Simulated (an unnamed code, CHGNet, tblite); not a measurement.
## Ladder of methods for the equilibrium lattice constant a of zinc-blende CuI

Reference value: 6.053 ± 0.003 Å (measured, temperature not stated, not corrected to a static lattice, our sources range from 6.044 to 6.054; as tabulated in arXiv:2305.18931).

```
level (code)            value (Å)  difference (%)
----------------------  ---------  --------------
IPEA1-xTB (tblite)          6.262           +3.45
CHGNet 0.3.0                6.055           +0.03
PBE (unnamed code)                6.079           +0.43
PBEsol-D3(BJ) (unnamed code)      5.860           -3.19
r²SCAN+SOC (unnamed code)         6.025           -0.46
```

Leaving aside IPEA1-xTB (doubt noted below): The reference's temperature isn't stated, so close values are not ranked against it. Off by more than 1.25 %, or 1.75 % on the side where a correction would as a rule narrow the miss (bounds picked here): PBEsol-D3(BJ) (-3.19 %).

The measured value isn't corrected to a static lattice, so vibrations enter the comparison. A static lattice is as a rule a little smaller than the measured one.  IPEA1-xTB: this parameter set was refitted to ionisation energies, not structures. IPEA1-xTB: the run uses a supercell at the zone centre in place of a k mesh. Cutoffs differ between the levels. The unnamed code's density-functional and Hartree–Fock values are scalar-relativistic unless marked +SOC, with PAW data made under PBE.

Machine-learned potentials (CHGNet 0.3.0) are trained on DFT data: a solid inside that data is no test of them.

Differences are worked out from the printed values.

The unnamed code is an electronic-structure program.
